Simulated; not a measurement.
# BSCl: single points with varied inputs, part 2 of 2

Gaussian basis; the settings change from run to run. Earlier steps stand in the parts before.

**7. PBE-QIDH/cc-pVTZ-DK**

Set apart from the defaults: atoms shaken by 0.08 Å.

in.yaml reads:

```yaml
crystal:
  periodic: [false, false, false]
  atoms:
    - {symbol: S, position_ang: [-1.147244, 1.074283, -0.424713]}
    - {symbol: B, position_ang: [-0.002839, -0.040829, 0.037215]}
    - {symbol: Cl, position_ang: [1.012226, -1.270457, 0.580620]}
basis:
  gaussian: {orbitals: cc-pVTZ-DK}
hamiltonian: {xc: {name: PBE-QIDH}}
output: {forces: true}
```

Launch:

```
> dft run in.yaml --threads 2 --pin off --events-out ev --progress --plain --max-ram 32768MiB --backend cpu
```

Standard output:

```text
Functional definition: PBE-QIDH
  name "PBE-QIDH"
  cite "Brémond, Sancho-García, Pérez-Jiménez & Adamo, J. Chem. Phys. 141, 031101 (2014) doi:10.1063/1.4890314"
  cite "Perdew, Burke & Ernzerhof, Phys. Rev. Lett. 77, 3865 (1996) doi:10.1103/PhysRevLett.77.3865"
  parameter a = 3^(-1/3)
  parameter c = 1/3
  exchange = (1 - a)*pbe_x + a*exact_x
  correlation = (1 - c)*pbe_c + c*(mp2_os + mp2_ss)
578 factors; integrals over basis functions are off by at most 9.4e-4 eV
mean field evaluation 1: about -24085.6816 eV, gradient 1.5e1 eV
mean field evaluation 2: about -24085.9773 eV, gradient 1.6e1 eV
mean field evaluation 4: about -24086.8575 eV, gradient 1.9e0 eV
mean field evaluation 8: about -24086.8768 eV, gradient 1.6e-1 eV
mean field evaluation 16: about -24086.8769 eV, gradient 3.6e-5 eV
mean field -24086.87694748 eV, -885.1764011482 hartree, gradient 1.5e-6 eV, S^2 0.000000; 0 other end points of the search recorded, 0 dependent functions left out
11 core orbitals not correlated: weight in the atoms' cores, before any rotation towards them, 1.000 or more for the frozen orbitals, at most 0.000 for the correlated occupied ones
reference -24086.87695612 eV, -885.1764014659 hartree; 8, 8 occupied and 79, 79 virtual orbitals, 578 factors
second order -13.88485249 eV of doubles, -0.00000000 eV of singles
the calculation of the forces begins
Total energy: -24091.50524029 eV, -885.3464877717 hartree
Relativity: scalar
Atom 0 at    -1.147244     1.074283    -0.424713 Å, force     1.703015    -1.444854     0.568158 eV/Å
Atom 1 at    -0.002839    -0.040829     0.037215 Å, force    -1.677549     1.172095    -0.420083 eV/Å
Atom 2 at     1.012226    -1.270457     0.580620 Å, force    -0.025466     0.272759    -0.148075 eV/Å
Dipole moment:     0.267874    -0.271565     0.113987 e Å
```

Run time: 6 s. Hardware: 2 threads of AMD EPYC 7R13, shared host.

Largest force 2.304 eV/Å, dipole 1.91 D.

**8. RPBE/def2-TZVP**

Options: finite nuclei, D4 dispersion.

in.yaml reads:

```yaml
crystal:
  periodic: [false, false, false]
  atoms:
    - {symbol: S, position_ang: [-1.049205, 1.165341, -0.443974]}
    - {symbol: B, position_ang: [-0.015259, 0.016922, -0.006463]}
    - {symbol: Cl, position_ang: [1.064463, -1.182273, 0.450427]}
basis:
  gaussian: {orbitals: def2-TZVP, nuclear_model: gaussian}
hamiltonian: {xc: {name: RPBE}, dispersion: d4}
```

Same command.

Standard output:

```text
Functional definition: RPBE
  name "RPBE"
  cite "Hammer, Hansen & Nørskov, Phys. Rev. B 59, 7413 (1999) doi:10.1103/PhysRevB.59.7413"
  cite "Perdew, Burke & Ernzerhof, Phys. Rev. Lett. 77, 3865 (1996) doi:10.1103/PhysRevLett.77.3865"
  parameter kappa = 0.804
  parameter beta = 0.06672455060314922
  exchange = rpbe_x(kappa = kappa, mu = beta*pi^2/3)
  correlation = pbe_c(beta = beta)
686 factors; their error is unknown
mean field evaluation 1: about -24031.9134 eV, gradient 3.1e1 eV
mean field evaluation 2: about -24027.1073 eV, gradient 5.1e1 eV
mean field evaluation 4: about -24034.6547 eV, gradient 5.1e0 eV
mean field evaluation 8: about -24034.7205 eV, gradient 4.5e-2 eV
mean field -24034.72055256 eV, -883.2596889879 hartree, gradient 4.6e-5 eV, S^2 0.000000; 0 other end points of the search recorded, 0 dependent functions left out
reference -24034.72058329 eV, -883.2596901172 hartree; 19, 19 occupied and 86, 86 virtual orbitals, 686 factors
Total energy: -24034.97834152 eV, -883.2691625574 hartree
```

Wall time 1.8 s (2 threads of AMD EPYC 7R13, shared host).

**9. revPBE/cc-pVTZ**

Options: finite nuclei, D3(BJ) dispersion, high accuracy.

Changes to in.yaml since step 8:

```diff
@@ -7,3 +7,5 @@
 basis:
-  gaussian: {orbitals: def2-TZVP, nuclear_model: gaussian}
-hamiltonian: {xc: {name: RPBE}, dispersion: d4}
+  gaussian: {orbitals: cc-pVTZ, nuclear_model: gaussian}
+hamiltonian: {xc: {name: revPBE}, dispersion: d3bj}
+accuracy: high
+output: {forces: true}
```

The command is unchanged.

Standard output:

```text
Functional definition: revPBE
  name "revPBE"
  cite "Zhang & Yang, Phys. Rev. Lett. 80, 890 (1998) doi:10.1103/PhysRevLett.80.890"
  cite "Perdew, Burke & Ernzerhof, Phys. Rev. Lett. 77, 3865 (1996) doi:10.1103/PhysRevLett.77.3865"
  parameter kappa = 1.245
  parameter beta = 0.06672455060314922
  exchange = pbe_x(kappa = kappa, mu = beta*pi^2/3)
  correlation = pbe_c(beta = beta)
1392 factors; integrals over basis functions are off by at most 3.3e-9 eV
mean field evaluation 1: about -24030.2245 eV, gradient 2.9e1 eV
mean field evaluation 2: about -24026.7840 eV, gradient 4.4e1 eV
mean field evaluation 4: about -24032.5682 eV, gradient 4.7e0 eV
mean field evaluation 8: about -24032.6295 eV, gradient 2.4e-1 eV
mean field evaluation 16: about -24032.6297 eV, gradient 4.3e-6 eV
mean field -24032.62966281 eV, -883.1828502069 hartree, gradient 1.8e-8 eV, S^2 0.000000; 0 other end points of the search recorded, 0 dependent functions left out
the calculation of the forces begins
reference -24032.62966573 eV, -883.1828503141 hartree; 19, 19 occupied and 79, 79 virtual orbitals, 1392 factors
Total energy: -24032.79961158 eV, -883.1890957090 hartree
Atom 0 at    -1.049205     1.165341    -0.443974 Å, force    -0.523478     0.581374    -0.221516 eV/Å
Atom 1 at    -0.015259     0.016922    -0.006463 Å, force     0.198709    -0.220609     0.084096 eV/Å
Atom 2 at     1.064463    -1.182273     0.450427 Å, force     0.324770    -0.360765     0.137420 eV/Å
Dipole moment:     0.221247    -0.245739     0.093621 e Å
```

It took 4.8 s on 2 threads of AMD EPYC 7R13, shared host.

Largest force 0.813 eV/Å, dipole 1.65 D.

**10. wB97M-V/6-31++G****

Set apart from the defaults: atoms shaken by 0.03 Å, high accuracy.

in.yaml reads:

```yaml
crystal:
  periodic: [false, false, false]
  atoms:
    - {symbol: S, position_ang: [-1.090705, 1.171215, -0.453992]}
    - {symbol: B, position_ang: [0.033950, 0.046768, -0.012728]}
    - {symbol: Cl, position_ang: [1.084914, -1.184188, 0.432997]}
basis:
  gaussian: {orbitals: "6-31++G**"}
hamiltonian: {xc: {name: wB97M-V}}
accuracy: high
```

Launched as before.

Standard output:

```text
Functional definition: wB97M-V
  name "wB97M-V"
  cite "Mardirossian & Head-Gordon, J. Chem. Phys. 144, 214110 (2016) doi:10.1063/1.4952647"
  cite "Becke, J. Chem. Phys. 107, 8554 (1997) doi:10.1063/1.475007"
  cite "Vydrov & Van Voorhis, J. Chem. Phys. 133, 244103 (2010) doi:10.1063/1.3521275"
  # Of w^i u^j: cxij and so on, Table III.
  parameter omega = 0.3/bohr
  parameter cx = 0.15
  parameter cx01 = 1.007
  parameter cx10 = 0.259
  parameter css00 = 0.443
  parameter css04 = -1.437
  parameter css10 = -4.535
  parameter css20 = -3.390
  parameter css43 = 4.278
  parameter cos00 = 1.000
  parameter cos10 = 1.358
  parameter cos20 = 2.924
  parameter cos21 = -8.812
  parameter cos60 = -1.390
  parameter cos61 = 9.142
  parameter b = 6.0
  parameter c = 0.01
  gx(w, u) = 1 - cx + cx01*u + cx10*w
  gss(w, u) = css00 + css04*u^4 + css10*w + css20*w^2 + css43*w^4*u^3
  gos(w, u) = cos00 + cos10*w + (cos20 + cos21*u)*w^2 + (cos60 + cos61*u)*w^6
  exchange = spin_sum(e_x_unif_sr(omega)*gx(b97_w, b97_u_x)) + cx*exact_x_sr(omega) + exact_x_lr(omega)
  correlation = spin_sum(e_c_pw_mod_same_spin*gss(b97_w, b97_u_same))
      + integral(e_c_pw_mod_opposite_spin*gos(b97_w_opposite, b97_u_opposite)) + vv10(b, c)
1103 factors; integrals over basis functions are off by at most 3.4e-9 eV
301 factors; integrals over basis functions are off by at most 1.3e-9 eV
mean field evaluation 1: about -24032.3967 eV, gradient 1.7e1 eV
mean field evaluation 2: about -24032.5250 eV, gradient 1.9e1 eV
mean field evaluation 4: about -24033.4759 eV, gradient 8.4e-1 eV
mean field evaluation 8: about -24033.5369 eV, gradient 2.0e-2 eV
mean field evaluation 16: about -24033.5369 eV, gradient 8.0e-6 eV
mean field -24033.53688438 eV, -883.2161899846 hartree, gradient 3.3e-8 eV, S^2 0.000000; 0 other end points of the search recorded, 0 dependent functions left out
reference -24033.53689007 eV, -883.2161901937 hartree; 19, 19 occupied and 46, 46 virtual orbitals, 1103 factors
Total energy: -24033.53689007 eV, -883.2161901937 hartree
```

It took 20 s on 2 threads of AMD EPYC 7R13, shared host; peak memory 0.34 GiB.

**11. The runs in one table**

| level | charge | multiplicity | geometry | functions | energy (eV) | time |
| --- | --- | --- | --- | --- | --- | --- |
| B2GP-PLYP/x2c-TZVPPall | -1 | 2 | relaxed, point charge | 115 | -24097.355 | 21 s |
| B2PLYP/aug-cc-pVDZ | 0 | 3 | shaken | 77 | -24022.859 | 19 s |
| wB97/pcseg-2 | 0 | 1 | relaxed | 98 | -24036.685 | 6.5 s |
| wB97/6-31++G** | 0 | 1 | relaxed | 65 | -24094.597 | 3.6 s |
| wB97X-V/STO-3G | 0 | 1 | relaxed | 23 | -23768.098 | 4.3 s |
| PBE-QIDH/cc-pVTZ-DK | 0 | 1 | shaken | 98 | -24091.505 | 6 s |
| RPBE/def2-TZVP | 0 | 1 | relaxed | 105 | -24034.978 | 1.8 s |
| revPBE/cc-pVTZ | 0 | 1 | relaxed | 98 | -24032.800 | 4.8 s |
| wB97M-V/6-31++G** | 0 | 1 | shaken | 65 | -24033.537 | 20 s |

**12. Results**

What follows sums up all 2 parts.

| quantity | value |
| --- | --- |
| runs | 9 |
| quickest | RPBE/def2-TZVP, 1.8 s |
| slowest | B2GP-PLYP/x2c-TZVPPall, 21 s |
| spread of total energies, same state and geometry | 326.5 eV |
| dipole, same state and geometry | 1.65 to 1.86 D |

In words: Run time spans a factor of 12, from RPBE/def2-TZVP to B2GP-PLYP/x2c-TZVPPall. The jobs differ in tasks and options as well as level. Total energies at one charge and spin differ by 326 eV between levels, so only differences within one level mean anything. Some of these runs are scalar-relativistic and others not, which shifts the totals of all-electron atoms past neon by eV; core potentials, where a basis has them, take the core out of the total altogether. At the PBE0-D4/def2-TZVP geometry and in the same state, runs without warnings or point charges leave forces up to 0.81 eV/Å (revPBE/cc-pVTZ), against 2.3 eV/Å where the atoms were moved. At that geometry and state the dipole changes by 12 % between the lowest and highest value.
